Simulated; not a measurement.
**H₂O (triplet): the correlation ladder at distance H1–H2 along a hydrogen transfer = 0.943 Å, cc-pVDZ**

How much of the correlation energy of H₂O (triplet) does each wave-function method recover here?

Program: an electronic-structure code, Gaussian basis. Level of theory: cc-pVDZ, core rule «outside noble gas», up to 1 orbitals frozen. These are calculated values, not measurements.

To be run: UHF; CCSD(T) on ROHF; CCSD(T) on UHF; BCCD(T) on ROHF; CISD; CCSDT(Q) on ROHF; CCSDT(Q) on UHF; CCSDTQ on ROHF; CCSDTQ on UHF; CASSCF and MRCISD+Q, 4 electrons in 4 orbitals; CASSCF and NEVPT2, 4 electrons in 4 orbitals; CASSCF and MRCISD+Q, 8 electrons in 6 orbitals; CASSCF and NEVPT2, 8 electrons in 6 orbitals.

### 1 The system

The geometry derives from fragments relaxed apart (PBE0/def2-TZVP) and kept rigid, so it is no stationary point. A hydrogen atom is moved between rigid fragments.

3 atoms, charge 0, spin multiplicity 3.

Atoms are counted from 1 here; the program's logs count them from 0.

Bond lengths: H2–O3 1.023 Å.

In the tables R marks a restricted open-shell determinant and U an unrestricted one; 'pair' is the active space of 4 electrons in 4 orbitals; 'valence' is the active space of 8 electrons in 6 orbitals; energies count from the table's Hartree-Fock row.

### 2 UHF

in.yaml

```yaml
crystal:
  periodic: [false, false, false]
  atoms:
    - {symbol: H, position_ang: [0.000000, 0.000000, -0.969667]}
    - {symbol: H, position_ang: [0.000000, 0.000000, -0.026667]}
    - {symbol: O, position_ang: [0.000000, 0.000000, 0.996333]}
basis:
  gaussian: {orbitals: cc-pVDZ}
magnetization: {spin_polarized: true, initial_magnetization: 2}
hamiltonian: {xc: hf}
output: {orbitals: {seedname: orbitals}}
```

On the command line:

```sh
dft run in.yaml --threads 1 --pin off --events-out ev --progress --plain --max-ram 3968MiB --backend cpu
```

What it wrote:

```text
Functional definition: HF
  name "HF"
  cite "Fock, Z. Phys. 61, 126 (1930) doi:10.1007/BF01340294"
  parent pbe
  exchange = exact_x
  correlation = 0
213 factors; integrals over basis functions are off by at most 1.3e-3 eV
mean field evaluation 1: about -2063.6082 eV, gradient 9.7e0 eV
mean field evaluation 2: about -2063.6088 eV, gradient 9.7e0 eV
mean field evaluation 4: about -2064.3006 eV, gradient 1.7e0 eV
mean field evaluation 8: about -2064.3346 eV, gradient 6.7e-3 eV
mean field evaluation 16: about -2064.1961 eV, gradient 3.4e0 eV
mean field -2064.33459359 eV, -75.8628970581 hartree, gradient 9.4e-6 eV, S^2 2.026813; 0 other end points of the search recorded, 0 dependent functions left out
reference -2064.33459359 eV, -75.8628970581 hartree; 6, 4 occupied and 18, 20 virtual orbitals, 213 factors
Total energy: -2064.33459359 eV, -75.8628970581 hartree
```

Wall time 0.12 s (1 thread of AMD EPYC 7R13, shared host).

From the report: ⟨S²⟩ of the determinant 2.027 (pure triplet: 2.00).

### 3 CCSD(T) on ROHF

Edit in.yaml of step 2 so:

```diff
@@ -8,4 +8,4 @@
   gaussian: {orbitals: cc-pVDZ}
-magnetization: {spin_polarized: true, initial_magnetization: 2}
-hamiltonian: {xc: hf}
-output: {orbitals: {seedname: orbitals}}
+magnetization: {spin_polarized: false, initial_magnetization: 2}
+correlation: {method: ccsd_t, electrons: outside_noble_gas}
+output: {forces: true}
```

Launched as before.

What it wrote, cut to the lines that bear on the results:

```text
Functional definition: HF
  name "HF"
  cite "Fock, Z. Phys. 61, 126 (1930) doi:10.1007/BF01340294"
  parent pbe
[...]
213 factors; integrals over basis functions are off by at most 1.3e-3 eV
[...]
mean field -2064.01077702 eV, -75.8509970187 hartree, gradient 9.3e-7 eV, S^2 2.000000; 5 other end points of the search recorded, 0 dependent functions left out
[...]
determinant -2064.01077702 eV, -75.8509970187 hartree, with singles and doubles -2069.05743562 eV, -76.0364583015 hartree
determinant -2061.76404762 eV, -75.7684312361 hartree, with singles and doubles -2066.25676492 eV, -75.9335355517 hartree
1 core orbitals not correlated: weight in the atoms' cores, before any rotation towards them, 1.000 or more for the frozen orbitals, at most 0.000 for the correlated occupied ones
reference -2064.01077702 eV, -75.8509970187 hartree; 5, 3 occupied and 18, 20 virtual orbitals, 213 factors
second order -4.41256434 eV of doubles, -0.17282321 eV of singles
cycle   1  -5.04660741 eV  change    5.1e-5 eV  update   2.5e-4
[...]
cycle   6  -5.04656134 eV  change   -9.7e-6 eV  update   2.5e-6
perturbative correction -0.06788568 eV, -0.0024947529 hartree
[...]
Total energy: -2069.12522404 eV, -76.0389494800 hartree
Atom 0 at     0.000000     0.000000    -0.969667 Å, force    -0.000000    -0.000000    -1.945934 eV/Å
Atom 1 at     0.000000     0.000000    -0.026667 Å, force     0.000000     0.000000    -0.269322 eV/Å
Atom 2 at     0.000000     0.000000     0.996333 Å, force    -0.000000    -0.000000     2.215256 eV/Å
Dipole moment:     0.000000    -0.000000    -0.251231 e Å
```

Wall time 0.76 s (1 thread of AMD EPYC 7R13, shared host).

From the report: correlation -5.1144 eV; T1 0.026; largest double amplitude 0.06.

### 4 CCSD(T) on UHF

Edit in.yaml of step 3 so:

```diff
@@ -8,3 +8,3 @@
   gaussian: {orbitals: cc-pVDZ}
-magnetization: {spin_polarized: false, initial_magnetization: 2}
+magnetization: {spin_polarized: true, initial_magnetization: 2}
 correlation: {method: ccsd_t, electrons: outside_noble_gas}
```

Same command.

What it wrote, cut to the lines that bear on the results:

```text
Functional definition: HF
  name "HF"
  cite "Fock, Z. Phys. 61, 126 (1930) doi:10.1007/BF01340294"
  parent pbe
[...]
213 factors; integrals over basis functions are off by at most 1.3e-3 eV
[...]
mean field -2064.33459359 eV, -75.8628970581 hartree, gradient 4.1e-6 eV, S^2 2.026813; 5 other end points of the search recorded, 0 dependent functions left out
determinant -2064.33459359 eV, -75.8628970581 hartree, with singles and doubles -2069.06469288 eV, -76.0367250008 hartree
determinant -2061.93963217 eV, -75.7748838494 hartree, with singles and doubles -2066.25966249 eV, -75.9336420354 hartree
1 core orbitals not correlated: weight in the atoms' cores, before any rotation towards them, 1.000 or more for the frozen orbitals, at most 0.000 for the correlated occupied ones
reference -2064.33459359 eV, -75.8628970581 hartree; 5, 3 occupied and 18, 20 virtual orbitals, 213 factors
second order -4.22704108 eV of doubles, -0.00000000 eV of singles
cycle   1  -4.73024281 eV  change   -1.4e-4 eV  update   2.9e-4
[...]
cycle   6  -4.73034000 eV  change   -6.8e-6 eV  update   1.6e-6
perturbative correction -0.06229082 eV, -0.0022891453 hartree
[...]
Total energy: -2069.12722440 eV, -76.0390229919 hartree
Atom 0 at     0.000000     0.000000    -0.969667 Å, force    -0.000000     0.000000    -1.945410 eV/Å
Atom 1 at     0.000000     0.000000    -0.026667 Å, force     0.000000     0.000000    -0.277258 eV/Å
Atom 2 at     0.000000     0.000000     0.996333 Å, force    -0.000000     0.000000     2.222668 eV/Å
Dipole moment:     0.000000    -0.000000    -0.250948 e Å
```

It took 0.7 s on 1 thread of AMD EPYC 7R13, shared host.

From the report: ⟨S²⟩ of the determinant 2.027 (pure triplet: 2.00); correlation -4.7926 eV; T1 0.012; largest double amplitude 0.06.

### 5 BCCD(T) on ROHF

Edit in.yaml of step 4 so:

```diff
@@ -8,4 +8,3 @@
   gaussian: {orbitals: cc-pVDZ}
-magnetization: {spin_polarized: true, initial_magnetization: 2}
-correlation: {method: ccsd_t, electrons: outside_noble_gas}
-output: {forces: true}
+magnetization: {spin_polarized: false, initial_magnetization: 2}
+correlation: {method: bccd_t, electrons: outside_noble_gas}
```

The command is unchanged.

What it wrote, cut to the lines that bear on the results:

```text
Functional definition: HF
  name "HF"
  cite "Fock, Z. Phys. 61, 126 (1930) doi:10.1007/BF01340294"
  parent pbe
[...]
213 factors; integrals over basis functions are off by at most 1.3e-3 eV
[...]
mean field -2064.01077702 eV, -75.8509970187 hartree, gradient 9.3e-7 eV, S^2 2.000000; 5 other end points of the search recorded, 0 dependent functions left out
[...]
determinant -2064.01077702 eV, -75.8509970187 hartree, with singles and doubles -2069.05743562 eV, -76.0364583015 hartree
determinant -2061.76404762 eV, -75.7684312361 hartree, with singles and doubles -2066.25676492 eV, -75.9335355517 hartree
1 core orbitals not correlated: weight in the atoms' cores, before any rotation towards them, 1.000 or more for the frozen orbitals, at most 0.000 for the correlated occupied ones
reference -2064.01077702 eV, -75.8509970187 hartree; 5, 3 occupied and 18, 20 virtual orbitals, 213 factors
second order -4.41256434 eV of doubles, -0.17282321 eV of singles
cycle   1  -5.05233116 eV  change   -5.7e-3 eV  update   7.2e-3
[...]
cycle   9  -5.04821089 eV  change   -1.6e-6 eV  update   1.6e-6
perturbative correction -0.06699435 eV, -0.0024619968 hartree
Total energy: -2069.12598226 eV, -76.0389773441 hartree
```

Wall time 0.76 s (1 thread of AMD EPYC 7R13, shared host).

From the report: correlation -5.1152 eV; largest double amplitude 0.06.

### 6 CISD

Edit in.yaml of step 5 so:

```diff
@@ -9,2 +9,2 @@
 magnetization: {spin_polarized: false, initial_magnetization: 2}
-correlation: {method: bccd_t, electrons: outside_noble_gas}
+correlation: {active_space: {ras: {orbitals: [3, 2, 18], electrons: 8, max_holes: 2, max_particles: 2}, fixed_orbitals: true}}
```

Launched as before.

What it wrote:

```text
Functional definition: HF
  name "HF"
  cite "Fock, Z. Phys. 61, 126 (1930) doi:10.1007/BF01340294"
  parent pbe
  exchange = exact_x
  correlation = 0
213 factors; integrals over basis functions are off by at most 1.3e-3 eV
mean field evaluation 1: about -2063.4850 eV, gradient 1.0e1 eV
mean field evaluation 2: about -2063.4855 eV, gradient 1.0e1 eV
mean field evaluation 4: about -2063.9763 eV, gradient 2.2e0 eV
mean field evaluation 8: about -2064.0107 eV, gradient 6.7e-2 eV
mean field evaluation 16: about -2061.7640 eV, gradient 3.0e-2 eV
mean field evaluation 32: about -2063.5268 eV, gradient 9.6e0 eV
mean field -2064.01077702 eV, -75.8509970187 hartree, gradient 9.3e-7 eV, S^2 2.000000; 5 other end points of the search recorded, 0 dependent functions left out
reference -2064.01077702 eV, -75.8509970187 hartree; 6, 4 occupied and 18, 20 virtual orbitals, 213 factors
state -2068.90169893 eV, -76.0307350838 hartree
Total energy: -2068.90169893 eV, -76.0307350838 hartree
```

Run time: 0.51 s. Hardware: 1 thread of AMD EPYC 7R13, shared host.

From the report: 7,214 determinants.

### 7 CCSDT(Q) on ROHF

Edit in.yaml of step 6 so:

```diff
@@ -9,2 +9,2 @@
 magnetization: {spin_polarized: false, initial_magnetization: 2}
-correlation: {active_space: {ras: {orbitals: [3, 2, 18], electrons: 8, max_holes: 2, max_particles: 2}, fixed_orbitals: true}}
+correlation: {method: ccsdt_q, electrons: outside_noble_gas}
```

Same command.

What it wrote, cut to the lines that bear on the results:

```text
Functional definition: HF
  name "HF"
  cite "Fock, Z. Phys. 61, 126 (1930) doi:10.1007/BF01340294"
  parent pbe
[...]
355 factors; integrals over basis functions are off by at most 2.3e-7 eV
[...]
mean field -2064.01078905 eV, -75.8509974608 hartree, gradient 9.3e-7 eV, S^2 2.000000; 5 other end points of the search recorded, 0 dependent functions left out
[...]
determinant -2064.01078905 eV, -75.8509974608 hartree, with singles and doubles -2069.05744805 eV, -76.0364587585 hartree
determinant -2061.76406171 eV, -75.7684317539 hartree, with singles and doubles -2066.25678458 eV, -75.9335362743 hartree
1 core orbitals not correlated: weight in the atoms' cores, before any rotation towards them, 1.000 or more for the frozen orbitals, at most 0.000 for the correlated occupied ones
reference -2064.01078905 eV, -75.8509974608 hartree; 5, 3 occupied and 18, 20 virtual orbitals, 355 factors
second order -4.41257908 eV of doubles, -0.17282331 eV of singles
cycle   1  -4.89118469 eV  change   -3.0e-1 eV  update   4.5e-2
[...]
cycle  14  -5.12291094 eV  change   -2.6e-7 eV  update   3.7e-7
perturbative correction -0.00762366 eV, -0.0002801644 hartree
Total energy: -2069.14132365 eV, -76.0395411296 hartree
```

Wall time 3.3 s (1 thread of AMD EPYC 7R13, shared host).

From the report: correlation -5.1305 eV; T1 0.026; largest double amplitude 0.06.

### 8 CCSDT(Q) on UHF

Edit in.yaml of step 7 so:

```diff
@@ -8,3 +8,3 @@
   gaussian: {orbitals: cc-pVDZ}
-magnetization: {spin_polarized: false, initial_magnetization: 2}
+magnetization: {spin_polarized: true, initial_magnetization: 2}
 correlation: {method: ccsdt_q, electrons: outside_noble_gas}
```

Launched as before.

What it wrote, cut to the lines that bear on the results:

```text
Functional definition: HF
  name "HF"
  cite "Fock, Z. Phys. 61, 126 (1930) doi:10.1007/BF01340294"
  parent pbe
[...]
355 factors; integrals over basis functions are off by at most 2.3e-7 eV
[...]
mean field -2064.33460573 eV, -75.8628975042 hartree, gradient 4.1e-6 eV, S^2 2.026813; 5 other end points of the search recorded, 0 dependent functions left out
determinant -2064.33460573 eV, -75.8628975042 hartree, with singles and doubles -2069.06470511 eV, -76.0367254504 hartree
determinant -2061.93964692 eV, -75.7748843913 hartree, with singles and doubles -2066.25968215 eV, -75.9336427578 hartree
1 core orbitals not correlated: weight in the atoms' cores, before any rotation towards them, 1.000 or more for the frozen orbitals, at most 0.000 for the correlated occupied ones
reference -2064.33460573 eV, -75.8628975042 hartree; 5, 3 occupied and 18, 20 virtual orbitals, 355 factors
second order -4.22705412 eV of doubles, -0.00000000 eV of singles
cycle   1  -4.56864491 eV  change   -3.4e-1 eV  update   4.3e-2
[...]
cycle  14  -4.80041782 eV  change   -2.4e-7 eV  update   3.5e-7
perturbative correction -0.00719433 eV, -0.0002643866 hartree
Total energy: -2069.14221787 eV, -76.0395739918 hartree
```

Run time: 3 s. Hardware: 1 thread of AMD EPYC 7R13, shared host.

From the report: ⟨S²⟩ of the determinant 2.027 (pure triplet: 2.00); correlation -4.8076 eV; T1 0.012; largest double amplitude 0.06.

### 9 CCSDTQ on ROHF

Edit in.yaml of step 8 so:

```diff
@@ -8,3 +8,3 @@
   gaussian: {orbitals: cc-pVDZ}
-magnetization: {spin_polarized: true, initial_magnetization: 2}
-correlation: {method: ccsdt_q, electrons: outside_noble_gas}
+magnetization: {spin_polarized: false, initial_magnetization: 2}
+correlation: {method: ccsdtq, electrons: outside_noble_gas}
```

On the command line:

```sh
dft run in.yaml --threads 2 --pin off --events-out ev --progress --plain --max-ram 23808MiB --backend cuda --devices 0, --max-vram 18GiB
```

What it wrote, cut to the lines that bear on the results:

```text
Functional definition: HF
  name "HF"
  cite "Fock, Z. Phys. 61, 126 (1930) doi:10.1007/BF01340294"
  parent pbe
[...]
355 factors; integrals over basis functions are off by at most 2.3e-7 eV
[...]
mean field -2064.01078905 eV, -75.8509974608 hartree, gradient 9.3e-7 eV, S^2 2.000000; 5 other end points of the search recorded, 0 dependent functions left out
[...]
determinant -2064.01078905 eV, -75.8509974608 hartree, with singles and doubles -2069.05744793 eV, -76.0364587538 hartree
determinant -2061.76406171 eV, -75.7684317539 hartree, with singles and doubles -2066.25678442 eV, -75.9335362683 hartree
1 core orbitals not correlated: weight in the atoms' cores, before any rotation towards them, 1.000 or more for the frozen orbitals, at most 0.000 for the correlated occupied ones
reference -2064.01078905 eV, -75.8509974608 hartree; 5, 3 occupied and 18, 20 virtual orbitals, 355 factors
second order -4.41257908 eV of doubles, -0.17282331 eV of singles
cycle   1  -4.89118568 eV  change   -3.0e-1 eV  update   4.5e-2
[...]
cycle  15  -5.13080409 eV  change   -5.4e-7 eV  update   5.3e-7
Total energy: -2069.14159314 eV, -76.0395510333 hartree
```

It took 13 s on 1 × H100 (card shared with other runs) with 2 threads of AMD EPYC 7R13, shared host; peak host memory 0.84 GiB.

From the report: correlation -5.1308 eV; T1 0.026; largest double amplitude 0.06.

### 10 CCSDTQ on UHF

Edit in.yaml of step 9 so:

```diff
@@ -8,3 +8,3 @@
   gaussian: {orbitals: cc-pVDZ}
-magnetization: {spin_polarized: false, initial_magnetization: 2}
+magnetization: {spin_polarized: true, initial_magnetization: 2}
 correlation: {method: ccsdtq, electrons: outside_noble_gas}
```

Launched as before.

What it wrote, cut to the lines that bear on the results:

```text
Functional definition: HF
  name "HF"
  cite "Fock, Z. Phys. 61, 126 (1930) doi:10.1007/BF01340294"
  parent pbe
[...]
355 factors; integrals over basis functions are off by at most 2.3e-7 eV
[...]
mean field -2064.33460573 eV, -75.8628975042 hartree, gradient 4.1e-6 eV, S^2 2.026813; 5 other end points of the search recorded, 0 dependent functions left out
determinant -2064.33460573 eV, -75.8628975042 hartree, with singles and doubles -2069.06470496 eV, -76.0367254447 hartree
determinant -2061.93964692 eV, -75.7748843913 hartree, with singles and doubles -2066.25968171 eV, -75.9336427417 hartree
1 core orbitals not correlated: weight in the atoms' cores, before any rotation towards them, 1.000 or more for the frozen orbitals, at most 0.000 for the correlated occupied ones
reference -2064.33460573 eV, -75.8628975042 hartree; 5, 3 occupied and 18, 20 virtual orbitals, 355 factors
second order -4.22705412 eV of doubles, -0.00000000 eV of singles
cycle   1  -4.56864579 eV  change   -3.4e-1 eV  update   4.3e-2
[...]
cycle  14  -4.80790821 eV  change   -4.4e-7 eV  update   7.2e-7
Total energy: -2069.14251393 eV, -76.0395848718 hartree
```

It took 18 s on 1 × H100 (card shared with other runs) with 2 threads of AMD EPYC 7R13, shared host; peak host memory 0.82 GiB.

From the report: ⟨S²⟩ of the determinant 2.027 (pure triplet: 2.00); correlation -4.8079 eV; T1 0.012; largest double amplitude 0.06.

### 11 CASSCF and MRCISD+Q, 4 electrons in 4 orbitals

Edit in.yaml of step 10 so:

```diff
@@ -8,3 +8,3 @@
   gaussian: {orbitals: cc-pVDZ}
-magnetization: {spin_polarized: true, initial_magnetization: 2}
-correlation: {method: ccsdtq, electrons: outside_noble_gas}
+magnetization: {spin_polarized: false, initial_magnetization: 2}
+correlation: {method: fic_mrcisd_q, electrons: outside_noble_gas, active_space: {window: {electrons: 4, orbitals: 4}}}
```

On the command line:

```sh
dft run in.yaml --threads 1 --pin off --events-out ev --progress --plain --max-ram 3968MiB --backend cpu
```

What it wrote, cut to the lines that bear on the results:

```text
Functional definition: HF
  name "HF"
  cite "Fock, Z. Phys. 61, 126 (1930) doi:10.1007/BF01340294"
  parent pbe
[...]
213 factors; integrals over basis functions are off by at most 1.3e-3 eV
[...]
mean field -2064.01077702 eV, -75.8509970187 hartree, gradient 9.3e-7 eV, S^2 2.000000; 5 other end points of the search recorded, 0 dependent functions left out
reference -2064.01077702 eV, -75.8509970187 hartree; 6, 4 occupied and 18, 20 virtual orbitals, 213 factors
state -2064.81728466 eV, -75.8806356277 hartree
contracted CI cycle   1: correlation 0.00000000 eV, 0.0000000000 hartree, residual 2.23e1 eV
contracted CI cycle   2: correlation -4.03164052 eV, -0.1481600564 hartree, residual 3.15e0 eV
contracted CI cycle   3: correlation -4.13193579 eV, -0.1518458396 hartree, residual 6.96e-1 eV
contracted CI cycle   4: correlation -4.13736271 eV, -0.1520452750 hartree, residual 1.67e-1 eV
contracted CI cycle   5: correlation -4.13769524 eV, -0.1520574955 hartree, residual 5.43e-2 eV
contracted CI cycle   6: correlation -4.13773050 eV, -0.1520587911 hartree, residual 1.72e-2 eV
contracted CI cycle   7: correlation -4.13773395 eV, -0.1520589179 hartree, residual 5.12e-3 eV
contracted CI cycle   8: correlation -4.13773426 eV, -0.1520589292 hartree, residual 1.53e-3 eV
contracted CI cycle   9: correlation -4.13773428 eV, -0.1520589303 hartree, residual 5.08e-4 eV
state -2064.81728466 eV, -75.8806356277 hartree; corrected -2069.12254441 eV, -76.0388510053 hartree
Total energy: -2069.12254441 eV, -76.0388510053 hartree
```

It took 0.54 s on 1 thread of AMD EPYC 7R13, shared host.

From the report: 18 determinants; active occupations 1.97, 1.00, 1.00, 0.03.

### 12 CASSCF and NEVPT2, 4 electrons in 4 orbitals

Edit in.yaml of step 11 so:

```diff
@@ -9,2 +9,2 @@
 magnetization: {spin_polarized: false, initial_magnetization: 2}
-correlation: {method: fic_mrcisd_q, electrons: outside_noble_gas, active_space: {window: {electrons: 4, orbitals: 4}}}
+correlation: {method: sc_nevpt2, electrons: outside_noble_gas, active_space: {window: {electrons: 4, orbitals: 4}}}
```

Launched as before.

What it wrote:

```text
Functional definition: HF
  name "HF"
  cite "Fock, Z. Phys. 61, 126 (1930) doi:10.1007/BF01340294"
  parent pbe
  exchange = exact_x
  correlation = 0
213 factors; integrals over basis functions are off by at most 1.3e-3 eV
mean field evaluation 1: about -2063.4850 eV, gradient 1.0e1 eV
mean field evaluation 2: about -2063.4855 eV, gradient 1.0e1 eV
mean field evaluation 4: about -2063.9763 eV, gradient 2.2e0 eV
mean field evaluation 8: about -2064.0107 eV, gradient 6.7e-2 eV
mean field evaluation 16: about -2061.7640 eV, gradient 3.0e-2 eV
mean field evaluation 32: about -2063.5268 eV, gradient 9.6e0 eV
mean field -2064.01077702 eV, -75.8509970187 hartree, gradient 9.3e-7 eV, S^2 2.000000; 5 other end points of the search recorded, 0 dependent functions left out
reference -2064.01077702 eV, -75.8509970187 hartree; 6, 4 occupied and 18, 20 virtual orbitals, 213 factors
state -2064.81728466 eV, -75.8806356277 hartree
state -2064.81728466 eV, -75.8806356277 hartree; corrected -2068.66352457 eV, -76.0219823373 hartree
Total energy: -2068.66352457 eV, -76.0219823373 hartree
```

Run time: 0.3 s. Hardware: 1 thread of AMD EPYC 7R13, shared host.

From the report: 18 determinants; active occupations 1.97, 1.00, 1.00, 0.03.

(Part 1 of 2 ends here.)
